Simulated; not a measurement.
Input:

InSb:
Space group F-43m (No. 216); a = b = c = 6.5189 Å, α = β = γ = 90.00°

```csv
atom,site,symmetry,x,y,z
Sb,4c,-43m,0.2500,0.2500,0.2500
In,4a,-43m,0.0000,0.0000,0.0000
```
(The calculation used a cell of 2 atoms; values per cell refer to that cell.)

This is the PBEsol-relaxed structure.

**Question.** All from plane-wave PAW PBEsol, unless another level is named. Estimate the electronic character.

**Answer.** no gap, with almost no states at the Fermi level (zero-gap or semimetallic).

**Question.** What about the HSE06 gap on the PBEsol cell?

**Answer.** 0.37 eV (a hybrid on a coarse mesh can open a false gap in a semimetal).

**Question.** Give the formation energy from the elements (no fitted shifts).

**Answer.** -0.077 eV/atom.

**Question.** What about the gap with spin–orbit coupling?

**Answer.** none (metallic).

The cell was relaxed with PBEsol under the symmetry of its start. The measured gap is 0.26 eV (E0, Γ; static lattice; as given in arXiv:2302.06325), which this level misses. The references are the lowest solids computed at this level, not always the standard phases. Scalar-relativistic: spin–orbit coupling is off unless named, which matters more the heavier the elements.

Potentials: the later of the program's two PAW sets.
